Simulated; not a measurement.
# NH₄+ (singlet): trial inputs and their diagnosis at scale of all distances = 0.864

2 inputs are run for NH₄+ (singlet) as typed; the log has to tell whether the result can be used and what must change.

Program: an electronic-structure code, Gaussian basis. Level of theory: the settings change from run to run. These are calculated values, not measurements.

14 further runs of the same task are left out: 1 for a mislabelled method, 1 for a known fault of the program, 10 that didn't finish, 2 set aside as unsound or not needed.

**1. What is computed**

The geometry derives from a PBE0/def2-TZVP stationary point (not a proven minimum). All distances are scaled together.

5 atoms, charge 1, spin multiplicity 1.

Atoms are counted from 1 here; the program's logs count them from 0.

Bond lengths: N1–H2 0.884 Å, N1–H3 0.884 Å, N1–H4 0.884 Å, N1–H5 0.884 Å. Angles: H2–N1–H3 109.5°, H2–N1–H4 109.5°, H2–N1–H5 109.5°, H3–N1–H4 109.5°, H3–N1–H5 109.5°, H4–N1–H5 109.5°.

Coordinates:

```xyz
5
charge 1, multiplicity 1
N     0.0000    0.0000    0.0000
H     0.5101    0.5117    0.5099
H    -0.5123   -0.5082    0.5112
H    -0.5089    0.5094   -0.5134
H     0.5111   -0.5129   -0.5077
```

**2. Try 1**

File in.yaml:

```yaml
crystal:
  periodic: [false, false, false]
  atoms:
    - {symbol: N, position_ang: [0.000000, 0.000000, 0.000000]}
    - {symbol: H, position_ang: [0.510057, 0.511749, 0.509945]}
    - {symbol: H, position_ang: [-0.512284, -0.508245, 0.511215]}
    - {symbol: H, position_ang: [-0.508881, 0.509412, -0.513447]}
    - {symbol: H, position_ang: [0.511109, -0.512917, -0.507713]}
basis:
  gaussian: {orbitals: cc-pVDZ}
total_charge: 1
correlation: {active_space: {window: {electrons: 2, orbitals: 2}}}
magnetization: {spin_polarized: true, initial_magnetization: 0}
```

On the command line:

```sh
dft run in.yaml --threads 1 --pin off --events-out ev --progress --plain --max-ram 2393MiB
```

Log:

```text
Error: invalid value for `correlation.active_space`: it starts from restricted Hartree–Fock orbitals; set hamiltonian.xc: hf without magnetization.spin_polarized
```

Wall time 0.03 s (1 thread of Intel Xeon Platinum 8375C at 2.90GHz, shared host).

Diagnosis: The run was refused. An active space is asked on unrestricted orbitals. Fix: drop spin_polarized: true.

**3. Try 2**

File in.yaml:

```yaml
crystal:
  periodic: [false, false, false]
  atoms:
    - {symbol: N, position_ang: [0.000000, 0.000000, 0.000000]}
    - {symbol: H, position_ang: [0.510057, 0.511749, 0.509945]}
    - {symbol: H, position_ang: [-0.512284, -0.508245, 0.511215]}
    - {symbol: H, position_ang: [-0.508881, 0.509412, -0.513447]}
    - {symbol: H, position_ang: [0.511109, -0.512917, -0.507713]}
basis:
  gaussian: {orbitals: STO-3G, point_charges: [{charge: 1.00, position_ang: [4.322, -0.876, 0.666]}]}
total_charge: 1
magnetization: {spin_polarized: false}
correlation: {method: mp2, frozen_orbitals: {"N": 0}}
output: {forces: true}
```

Same command.

Log:

```text
Functional definition: HF
  name "HF"
  cite "Fock, Z. Phys. 61, 126 (1930) doi:10.1007/BF01340294"
  parent pbe
  exchange = exact_x
  correlation = 0
Error: "frozen_orbitals" has no count for H
```

Wall time 0.03 s (1 thread of Intel Xeon Platinum 8375C at 2.90GHz, shared host).

What is wrong: The run was refused. Fix: leave frozen_orbitals out, or give each element a count that its core has.

**4. Summary**

```csv
try,level,ended,cause,time
1,"CASSCF(2,2)/cc-pVDZ",refused,an active space is asked on unrestricted orbitals,0.03 s
2,MP2 on RHF/STO-3G,refused,the frozen-orbital counts are incomplete or too large,0.03 s
```

2 refused.
